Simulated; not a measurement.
GaSb (zinc blende, F-43m), a = b = c = 6.1109 Å, α = β = γ = 90.00°; the cell used has 2 atoms.

Relaxed with PBEsol. The unnamed program at the PBEsol level (PAW) gives no gap.

**Question.** What gap does HSE06 give on the same cell (PAW)?

**Answer.** 0.86 eV. The hybrid was solved on a coarser mesh and at special points; its gap is the smallest among all of these. On such a mesh it can open a false gap in a semimetal.

| k | v1 PBEsol | c1 PBEsol | v1 HSE06 | c1 HSE06 |
|---|---|---|---|---|
| Γ | 0.00 | 0.00 | 0.00 | 0.86 |
| X | -2.59 | 0.85 | (withheld) | (withheld) |
| L | -1.16 | 0.36 | (withheld) | (withheld) |
| W | -3.16 | 3.68 | (withheld) | (withheld) |
| K | -2.21 | 1.34 | (withheld) | (withheld) |

**Question.** Top valence (v1) and lowest conduction level (c1) in eV from each method's valence maximum (which need not be a listed point): supply the withheld HSE06 values.

**Answer.** 
- K, v1 HSE06: -2.39
- K, c1 HSE06: 1.97
- X, v1 HSE06: -2.81
- X, c1 HSE06: 1.44
- W, v1 HSE06: -3.39
- W, c1 HSE06: 4.53
- L, v1 HSE06: -1.25
- L, c1 HSE06: 1.03

Cost on shared cores: the PBEsol run (SCF on a 12×12×12 mesh, then bands and DOS) about 30 core-seconds (a rough figure), the HSE06 run (SCF on 6×6×6, then a few points) around 2.1 core-minutes (rough); the tasks are unlike.

Symmetry was held in the PBEsol relaxation. The measured gap is 0.84 eV (E0, Γ; static lattice; as given in arXiv:2302.06325), which this level misses. Scalar-relativistic: spin–orbit coupling is off unless named, which matters more the heavier the elements.

Potentials: the later of the program's two PAW sets.
